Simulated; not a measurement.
# AlH3O (singlet): one geometry, many settings at distance Al1–O2 = 1.304 Å

What do other methods and options give for AlH3O (singlet) at this geometry, and how long do they take?

Method: the settings change from run to run; program: unnamed code, Gaussian basis.

23 further runs of the same task are left out: 2 for a mislabelled method, 10 for a known fault of the program, 7 that didn't finish, 4 set aside as unsound or not needed.

## Step 1: What is computed

The geometry derives from a PBE0/def2-TZVP stationary point (not a proven minimum). One bond is set to the value named and the two fragments are kept rigid.

5 atoms, charge 0, spin multiplicity 1.

Atoms are counted from 1 here; the program's logs count them from 0.

Bond lengths: Al1–O2 1.304 Å, Al1–H3 1.581 Å, Al1–H4 1.581 Å, O2–H5 0.944 Å. Angles: O2–Al1–H3 118.7°, O2–Al1–H4 118.7°, H3–Al1–H4 122.6°, Al1–O2–H5 180.0°.

## Step 2: NEVPT2(2,2)/def2-SVP

in.yaml reads:

```yaml
crystal:
  periodic: [false, false, false]
  atoms:
    - {symbol: Al, position_ang: [0.000000, 0.000000, 0.469456]}
    - {symbol: O, position_ang: [0.000000, 0.000000, -0.834544]}
    - {symbol: H, position_ang: [0.000000, 1.386849, 1.229467]}
    - {symbol: H, position_ang: [0.000000, -1.386849, 1.229467]}
    - {symbol: H, position_ang: [0.000000, 0.000000, -1.778769]}
basis:
  gaussian: {orbitals: def2-SVP}
correlation: {method: sc_nevpt2, electrons: outside_noble_gas, active_space: {window: {electrons: 2, orbitals: 2}}}
scf: {lower_state_search: light}
output: {forces: true}
```

On the command line:

```
dft run in.yaml --threads 1 --pin off --events-out ev --progress --plain --max-ram 2393MiB
```

What it wrote:

```text
Functional definition: HF
  name "HF"
  cite "Fock, Z. Phys. 61, 126 (1930) doi:10.1007/BF01340294"
  parent pbe
  exchange = exact_x
  correlation = 0
446 factors; integrals over basis functions are off by at most 8.8e-4 eV
mean field evaluation 1: about -8657.7349 eV, gradient 3.9e1 eV
mean field evaluation 2: about -8657.7489 eV, gradient 3.9e1 eV
mean field evaluation 4: about -8660.5009 eV, gradient 1.7e0 eV
mean field evaluation 8: about -8660.5126 eV, gradient 2.2e-4 eV
mean field -8660.51257521 eV, -318.2679668327 hartree, gradient 1.3e-6 eV, S^2 0.000000; 0 other end points of the search recorded, 0 dependent functions left out
reference -8660.51257521 eV, -318.2679668327 hartree; 12, 12 occupied and 35, 35 virtual orbitals, 446 factors
state -8661.04079484 eV, -318.2873785459 hartree
state -8661.04079484 eV, -318.2873785459 hartree; corrected -8667.34390865 eV, -318.5190137061 hartree
the calculation of the forces begins
Total energy: -8667.34390865 eV, -318.5190137061 hartree
Atom 0 at     0.000000     0.000000     0.469456 Å, force     0.000000     0.000000    33.040323 eV/Å
Atom 1 at     0.000000     0.000000    -0.834544 Å, force    -0.000000    -0.000000   -33.057494 eV/Å
Atom 2 at     0.000000     1.386849     1.229467 Å, force     0.000000    -0.020804     0.266665 eV/Å
Atom 3 at     0.000000    -1.386849     1.229467 Å, force     0.000000     0.020804     0.266665 eV/Å
Atom 4 at     0.000000     0.000000    -1.778769 Å, force     0.000000     0.000000    -0.516159 eV/Å
Dipole moment:    -0.000000    -0.000000    -0.594072 e Å
```

Run time: 0.75 s. Hardware: 1 thread of Arm Neoverse V2, shared host.

From the report: 4 determinants; active occupations 1.98, 0.02.

## Step 3: CCSD on UHF/def2-SVP

Changes to in.yaml since step 2:

```diff
@@ -10,4 +10,3 @@
   gaussian: {orbitals: def2-SVP}
-correlation: {method: sc_nevpt2, electrons: outside_noble_gas, active_space: {window: {electrons: 2, orbitals: 2}}}
-scf: {lower_state_search: light}
-output: {forces: true}
+magnetization: {spin_polarized: true, initial_magnetization: 0}
+correlation: {method: ccsd, electrons: all, diis_vectors: 2}
```

Launched as before.

What it wrote:

```text
Functional definition: HF
  name "HF"
  cite "Fock, Z. Phys. 61, 126 (1930) doi:10.1007/BF01340294"
  parent pbe
  exchange = exact_x
  correlation = 0
446 factors; integrals over basis functions are off by at most 8.8e-4 eV
mean field evaluation 1: about -8657.7349 eV, gradient 2.8e1 eV
mean field evaluation 2: about -8657.7489 eV, gradient 2.8e1 eV
mean field evaluation 4: about -8660.5009 eV, gradient 1.2e0 eV
mean field evaluation 8: about -8660.5126 eV, gradient 2.6e-4 eV
mean field evaluation 16: about -8660.5126 eV, gradient 1.1e-6 eV
mean field -8660.51257521 eV, -318.2679668327 hartree, gradient 1.1e-6 eV, S^2 0.000000; 0 other end points of the search recorded, 0 dependent functions left out
reference -8660.51257521 eV, -318.2679668327 hartree; 12, 12 occupied and 35, 35 virtual orbitals, 446 factors
second order -7.15729098 eV of doubles, -0.00000000 eV of singles
cycle   1  -7.49371483 eV  change   -3.4e-1 eV  update   5.8e-2
cycle   2  -7.68874364 eV  change   -2.0e-1 eV  update   1.7e-2
cycle   3  -7.72939530 eV  change   -4.1e-2 eV  update   8.0e-3
cycle   4  -7.72894866 eV  change    4.5e-4 eV  update   2.0e-3
cycle   5  -7.72796101 eV  change    9.9e-4 eV  update   8.2e-4
cycle   6  -7.72720684 eV  change    7.5e-4 eV  update   2.1e-4
cycle   7  -7.72684594 eV  change    3.6e-4 eV  update   9.0e-5
cycle   8  -7.72675850 eV  change    8.7e-5 eV  update   3.2e-5
cycle   9  -7.72673714 eV  change    2.1e-5 eV  update   1.1e-5
Total energy: -8668.23931235 eV, -318.5519191854 hartree
```

Wall time 0.84 s (1 thread of Arm Neoverse V2, shared host).

From the report: ⟨S²⟩ of the determinant 0.000 (pure singlet: 0.00); correlation -7.7267 eV; T1 0.007; largest double amplitude 0.04.

## Step 4: MP2 on RHF/6-31G*

Changes to in.yaml since step 3:

```diff
@@ -9,4 +9,5 @@
 basis:
-  gaussian: {orbitals: def2-SVP}
-magnetization: {spin_polarized: true, initial_magnetization: 0}
-correlation: {method: ccsd, electrons: all, diis_vectors: 2}
+  gaussian: {orbitals: "6-31G*"}
+magnetization: {spin_polarized: false}
+correlation: {method: mp2, electrons: all}
+accuracy: high
```

The command is unchanged.

What it wrote:

```text
Functional definition: HF
  name "HF"
  cite "Fock, Z. Phys. 61, 126 (1930) doi:10.1007/BF01340294"
  parent pbe
  exchange = exact_x
  correlation = 0
791 factors; integrals over basis functions are off by at most 3.0e-9 eV
mean field evaluation 1: about -8660.8018 eV, gradient 4.0e1 eV
mean field evaluation 2: about -8660.8190 eV, gradient 4.0e1 eV
mean field evaluation 4: about -8663.5771 eV, gradient 1.7e0 eV
mean field evaluation 8: about -8663.5885 eV, gradient 2.1e-4 eV
mean field -8663.58853749 eV, -318.3810063617 hartree, gradient 2.0e-8 eV, S^2 0.000000; 0 other end points of the search recorded, 0 dependent functions left out
reference -8663.58853749 eV, -318.3810063617 hartree; 12, 12 occupied and 28, 28 virtual orbitals, 791 factors
second order -6.47240431 eV of doubles, -0.00000000 eV of singles
Total energy: -8670.06094180 eV, -318.6188628329 hartree
```

It took 0.3 s on 1 thread of Arm Neoverse V2, shared host.

## Step 5: CCSD/def2-SVP

Changes to in.yaml since step 4:

```diff
@@ -9,5 +9,7 @@
 basis:
-  gaussian: {orbitals: "6-31G*"}
+  gaussian: {orbitals: def2-SVP}
 magnetization: {spin_polarized: false}
-correlation: {method: mp2, electrons: all}
-accuracy: high
+hamiltonian: {xc: {name: B3LYP}}
+correlation: {method: ccsd, electrons: outside_noble_gas}
+scf: {lower_state_search: off}
+output: {forces: true}
```

Launched as before.

What it wrote:

```text
Functional definition: B3LYP
  name "B3LYP"
  cite "Stephens, Devlin, Chabalowski & Frisch, J. Phys. Chem. 98, 11623 (1994) doi:10.1021/j100096a001"
  cite "Becke, Phys. Rev. A 38, 3098 (1988) doi:10.1103/PhysRevA.38.3098"
  cite "Lee, Yang & Parr, Phys. Rev. B 37, 785 (1988) doi:10.1103/PhysRevB.37.785"
  cite "Vosko, Wilk & Nusair, Can. J. Phys. 58, 1200 (1980) doi:10.1139/p80-159"
  parameter a0 = 0.2
  parameter ax = 0.72
  parameter ac = 0.81
  exchange = (1 - a0 - ax)*slater_x + ax*b88_x + a0*exact_x
  correlation = (1 - ac)*vwn_rpa_c + ac*lyp_c
these checks for a lower state are left out or cut short: starts, cluster_reference, orbital_swaps, neighbouring_geometries, increment
446 factors; integrals over basis functions are off by at most 8.8e-4 eV
mean field evaluation 1: about -8679.3256 eV, gradient 6.4e1 eV
mean field evaluation 2: about -8679.3237 eV, gradient 6.4e1 eV
mean field evaluation 4: about -8686.1472 eV, gradient 6.1e0 eV
mean field evaluation 8: about -8686.2423 eV, gradient 2.6e-2 eV
mean field evaluation 16: about -8686.2423 eV, gradient 3.8e-6 eV
mean field -8686.24228333 eV, -319.2135161659 hartree, gradient 3.8e-6 eV, S^2 0.000000; 0 other end points of the search recorded, 0 dependent functions left out
6 core orbitals not correlated: weight in the atoms' cores, before any rotation towards them, 0.998 or more for the frozen orbitals, at most 0.001 for the correlated occupied ones
reference -8660.23591608 eV, -318.2577997972 hartree; 6, 6 occupied and 35, 35 virtual orbitals, 446 factors
second order -7.01808851 eV of doubles, -0.16548111 eV of singles
cycle   1  -7.38695862 eV  change   -2.1e-1 eV  update   5.7e-2
cycle   2  -7.55759732 eV  change   -1.7e-1 eV  update   1.8e-2
cycle   3  -7.60881873 eV  change   -5.1e-2 eV  update   6.3e-3
cycle   4  -7.60791118 eV  change    9.1e-4 eV  update   1.1e-3
cycle   5  -7.60848570 eV  change   -5.7e-4 eV  update   3.7e-4
cycle   6  -7.60855899 eV  change   -7.3e-5 eV  update   1.0e-4
cycle   7  -7.60850638 eV  change    5.3e-5 eV  update   3.6e-5
cycle   8  -7.60849539 eV  change    1.1e-5 eV  update   9.2e-6
the calculation of the forces begins
Total energy: -8667.84441147 eV, -318.5374068455 hartree
Atom 0 at     0.000000     0.000000     0.469456 Å, force    -0.000000    -0.000000    33.003028 eV/Å
Atom 1 at     0.000000     0.000000    -0.834544 Å, force     0.000000    -0.000000   -33.309403 eV/Å
Atom 2 at     0.000000     1.386849     1.229467 Å, force    -0.000000    -0.004060     0.272639 eV/Å
Atom 3 at     0.000000    -1.386849     1.229467 Å, force    -0.000000     0.004060     0.272639 eV/Å
Atom 4 at     0.000000     0.000000    -1.778769 Å, force     0.000000    -0.000000    -0.238902 eV/Å
Dipole moment:     0.000000     0.000000    -0.588977 e Å
Checks for a lower state left out: starts, cluster_reference, orbital_swaps, neighbouring_geometries, increment
```

It took 1.8 s on 1 thread of Arm Neoverse V2, shared host.

From the report: correlation -7.6085 eV; T1 0.012; largest double amplitude 0.04. The orbitals are Kohn-Sham ones, so correlation energy and T1 don't compare with those on Hartree-Fock orbitals.

## Step 6: CASCI(10,6)/6-31G

Changes to in.yaml since step 5:

```diff
@@ -9,7 +9,4 @@
 basis:
-  gaussian: {orbitals: def2-SVP}
-magnetization: {spin_polarized: false}
-hamiltonian: {xc: {name: B3LYP}}
-correlation: {method: ccsd, electrons: outside_noble_gas}
-scf: {lower_state_search: off}
+  gaussian: {orbitals: 6-31G}
+correlation: {active_space: {window: {electrons: 10, orbitals: 6}, fixed_orbitals: true, states: [{multiplicity: 1, weights: [1, 1]}, {multiplicity: 3, weights: [1]}], root: 0}}
 output: {forces: true}
```

The command is unchanged.

What it wrote:

```text
Functional definition: HF
  name "HF"
  cite "Fock, Z. Phys. 61, 126 (1930) doi:10.1007/BF01340294"
  parent pbe
  exchange = exact_x
  correlation = 0
566 factors; integrals over basis functions are off by at most 1.4e-7 eV
mean field evaluation 1: about -8659.4876 eV, gradient 3.8e1 eV
mean field evaluation 2: about -8659.5117 eV, gradient 3.8e1 eV
mean field evaluation 4: about -8662.1324 eV, gradient 1.4e0 eV
mean field evaluation 8: about -8662.1417 eV, gradient 1.3e-3 eV
mean field -8662.14165581 eV, -318.3278344406 hartree, gradient 3.0e-6 eV, S^2 0.000000; 0 other end points of the search recorded, 0 dependent functions left out
reference -8662.14165581 eV, -318.3278344406 hartree; 12, 12 occupied and 16, 16 virtual orbitals, 566 factors
state -8662.16738122 eV, -318.3287798320 hartree
state -8655.05130775 eV, -318.0672689552 hartree
state -8655.37695781 eV, -318.0792363743 hartree
the calculation of the forces begins
Total energy: -8662.16738122 eV, -318.3287798320 hartree
Atom 0 at     0.000000     0.000000     0.469456 Å, force    -0.000000    -0.000000    33.374246 eV/Å
Atom 1 at     0.000000     0.000000    -0.834544 Å, force     0.000000     0.000000   -35.418944 eV/Å
Atom 2 at     0.000000     1.386849     1.229467 Å, force     0.000000     0.272129     0.428186 eV/Å
Atom 3 at     0.000000    -1.386849     1.229467 Å, force     0.000000    -0.272129     0.428186 eV/Å
Atom 4 at     0.000000     0.000000    -1.778769 Å, force    -0.000000    -0.000000     1.188326 eV/Å
Dipole moment:    -0.000000    -0.000000    -0.442923 e Å
```

It took 0.39 s on 1 thread of Arm Neoverse V2, shared host.

From the report: 12 determinants; active occupations (of the averaged states) 2.00, 2.00, 2.00, 2.00, 1.33, 0.67.

(Continued in part 2 of 2.)
